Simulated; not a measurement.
# B₂H+ (triplet): correlated methods under varied settings, part 2 of 2

Gaussian basis; the settings change from run to run.

**8. BCCD on UHF/def2-SVPD**

The input, in.yaml:

```yaml
crystal:
  periodic: [false, false, false]
  atoms:
    - {symbol: B, position_ang: [0.000000, 0.000000, 0.115089]}
    - {symbol: B, position_ang: [0.000000, 0.000000, -1.407623]}
    - {symbol: H, position_ang: [0.000000, 0.000000, 1.292533]}
basis:
  gaussian: {orbitals: def2-SVPD}
total_charge: 1
magnetization: {spin_polarized: true, initial_magnetization: 2}
correlation: {method: bccd, electrons: outside_noble_gas}
accuracy: high
scf: {lower_state_search: light}
```

Command:

```
$ dft run in.yaml --threads 1 --pin off --events-out ev --progress --plain --max-ram 2393MiB
```

The log of the run (excerpt; [...] marks lines left out):

```text
Functional definition: HF
  name "HF"
  cite "Fock, Z. Phys. 61, 126 (1930) doi:10.1007/BF01340294"
  parent pbe
[...]
883 factors; integrals over basis functions are off by at most 3.3e-9 eV
[...]
mean field -1345.08987857 eV, -49.4311413026 hartree, gradient 3.5e-8 eV, S^2 2.003126; 3 other end points of the search recorded, 0 dependent functions left out
determinant -1345.08987857 eV, -49.4311413026 hartree, with singles and doubles -1347.95823816 eV, -49.5365515733 hartree
determinant -1343.32009477 eV, -49.3661029476 hartree, with singles and doubles -1346.51147970 eV, -49.4833841807 hartree
2 core orbitals not correlated: weight in the atoms' cores, before any rotation towards them, 1.000 or more for the frozen orbitals, at most 0.000 for the correlated occupied ones
reference -1345.08987857 eV, -49.4311413026 hartree; 4, 2 occupied and 42, 44 virtual orbitals, 883 factors
second order -2.18427552 eV of doubles, -0.00000000 eV of singles
cycle   1  -2.84857610 eV  change   -1.5e-1 eV  update   1.8e-2
[...]
cycle  22  -2.86292086 eV  change  -4.3e-11 eV  update  2.4e-10
Total energy: -1347.95279942 eV, -49.5363517035 hartree
```

Run time: 7.5 s. Hardware: 1 thread of Intel Xeon at 2.50GHz, shared host.

From the report: ⟨S²⟩ of the determinant 2.003 (pure triplet: 2.00); correlation -2.8629 eV; largest double amplitude 0.07.

**9. CCSDT(Q)/B on ROHF/6-31G***

The input, in.yaml:

```yaml
crystal:
  periodic: [false, false, false]
  atoms:
    - {symbol: B, position_ang: [0.000000, 0.000000, 0.115089]}
    - {symbol: B, position_ang: [0.000000, 0.000000, -1.407623]}
    - {symbol: H, position_ang: [0.000000, 0.000000, 1.292533]}
basis:
  gaussian: {orbitals: "6-31G*"}
total_charge: 1
magnetization: {spin_polarized: false, initial_magnetization: 2}
correlation: {method: ccsdt_q_b, electrons: outside_noble_gas}
output: {forces: true}
```

Launched as before.

The log of the run (excerpt; [...] marks lines left out):

```text
Functional definition: HF
  name "HF"
  cite "Fock, Z. Phys. 61, 126 (1930) doi:10.1007/BF01340294"
  parent pbe
[...]
531 factors; integrals over basis functions are off by at most 1.6e-7 eV
[...]
mean field -1346.26588516 eV, -49.4743587480 hartree, gradient 9.6e-6 eV, S^2 2.000000; 3 other end points of the search recorded, 0 dependent functions left out
[...]
determinant -1346.26588516 eV, -49.4743587480 hartree, with singles and doubles -1348.99077921 eV, -49.5744967571 hartree
determinant -1344.26720424 eV, -49.4009085788 hartree, with singles and doubles -1347.50189720 eV, -49.5197813525 hartree
2 core orbitals not correlated: weight in the atoms' cores, before any rotation towards them, 1.000 or more for the frozen orbitals, at most 0.000 for the correlated occupied ones
reference -1346.26588516 eV, -49.4743587480 hartree; 4, 2 occupied and 26, 28 virtual orbitals, 531 factors
second order -2.08319383 eV of doubles, -0.02376882 eV of singles
cycle   1  -2.53069610 eV  change   -4.2e-1 eV  update   5.4e-2
[...]
cycle  16  -2.82321884 eV  change    1.9e-7 eV  update   3.3e-7
perturbative correction -0.00198771 eV, -0.0000730468 hartree
[...]
Total energy: -1349.09109171 eV, -49.5781831736 hartree
Atom 0 at     0.000000     0.000000     0.115089 Å, force    -0.000000     0.000000     3.415494 eV/Å
Atom 1 at     0.000000     0.000000    -1.407623 Å, force     0.000000    -0.000000    -3.447523 eV/Å
Atom 2 at     0.000000     0.000000     1.292533 Å, force     0.000000     0.000000     0.032029 eV/Å
Dipole moment:    -0.000000    -0.000000     0.024117 e Å
```

Wall time 47 s (1 thread of Intel Xeon at 2.50GHz, shared host); peak memory 0.39 GiB.

From the report: correlation -2.8252 eV; T1 0.021; largest double amplitude 0.08.

**10. CCSDT(Q) on ROHF/6-31G***

in.yaml: that of step 9 with these lines changed.

```diff
@@ -10,3 +10,3 @@
 magnetization: {spin_polarized: false, initial_magnetization: 2}
-correlation: {method: ccsdt_q_b, electrons: outside_noble_gas}
+correlation: {method: ccsdt_q, electrons: valence}
 output: {forces: true}
```

Same command.

The log of the run (excerpt; [...] marks lines left out):

```text
Functional definition: HF
  name "HF"
  cite "Fock, Z. Phys. 61, 126 (1930) doi:10.1007/BF01340294"
  parent pbe
[...]
531 factors; integrals over basis functions are off by at most 1.6e-7 eV
[...]
mean field -1346.26588516 eV, -49.4743587480 hartree, gradient 9.6e-6 eV, S^2 2.000000; 3 other end points of the search recorded, 0 dependent functions left out
[...]
determinant -1346.26588516 eV, -49.4743587480 hartree, with singles and doubles -1348.99077921 eV, -49.5744967571 hartree
determinant -1344.26720424 eV, -49.4009085788 hartree, with singles and doubles -1347.50189720 eV, -49.5197813525 hartree
2 core orbitals not correlated: weight in the atoms' cores, before any rotation towards them, 1.000 or more for the frozen orbitals, at most 0.000 for the correlated occupied ones
reference -1346.26588516 eV, -49.4743587480 hartree; 4, 2 occupied and 26, 28 virtual orbitals, 531 factors
second order -2.08319383 eV of doubles, -0.02376882 eV of singles
cycle   1  -2.53069610 eV  change   -4.2e-1 eV  update   5.4e-2
[...]
cycle  16  -2.82321884 eV  change    1.9e-7 eV  update   3.3e-7
perturbative correction -0.00198771 eV, -0.0000730468 hartree
[...]
Total energy: -1349.09109171 eV, -49.5781831736 hartree
Atom 0 at     0.000000     0.000000     0.115089 Å, force    -0.000000     0.000000     3.415494 eV/Å
Atom 1 at     0.000000     0.000000    -1.407623 Å, force     0.000000    -0.000000    -3.447523 eV/Å
Atom 2 at     0.000000     0.000000     1.292533 Å, force     0.000000     0.000000     0.032029 eV/Å
Dipole moment:    -0.000000    -0.000000     0.024117 e Å
```

Run time: 50 s. Hardware: 1 thread of Intel Xeon at 2.50GHz, shared host; peak memory 0.39 GiB.

From the report: correlation -2.8252 eV; T1 0.021; largest double amplitude 0.08.

**11. The runs in one table**

 † marks a result that the program doubts.

```csv
level,correlated,functions,energy (eV),time
"MRCISD+Q(4,7)/def2-SVP (excited root 3 of an average)",outside noble gas,33,-1342.3778,15 s
CCSDT(Q) on UHF/def2-SVP,valence,33,-1347.9361,12 s
MP2 on ROHF/def2-mTZVP,all,41,-1349.4490,0.8 s
HF/aug-cc-pVDZ,,55,-1346.3548,0.34 s
BCCD on ROHF/6-31G*,outside noble gas,32,-1349.0013,6 s
"MRCISD+Q(relaxed)(4,3)/STO-3G †",all,11,-1331.4527,0.74 s
BCCD on UHF/def2-SVPD,outside noble gas,48,-1347.9528,7.5 s
CCSDT(Q)/B on ROHF/6-31G*,outside noble gas,32,-1349.0911,47 s
CCSDT(Q) on ROHF/6-31G*,valence,32,-1349.0911,50 s
```

**12. Summary of results**

The summary covers parts 1 to 2.

| quantity | value |
| --- | --- |
| runs | 9 |
| quickest | HF/aug-cc-pVDZ, 0.34 s |
| slowest | CCSDT(Q) on ROHF/6-31G*, 50 s |

In words: Total energies in different bases, with other cores or another treatment of relativity can't be set against each other. CCSDT(Q) on ROHF/6-31G* took 146 times as long as HF/aug-cc-pVDZ; the jobs differ in more than the method.
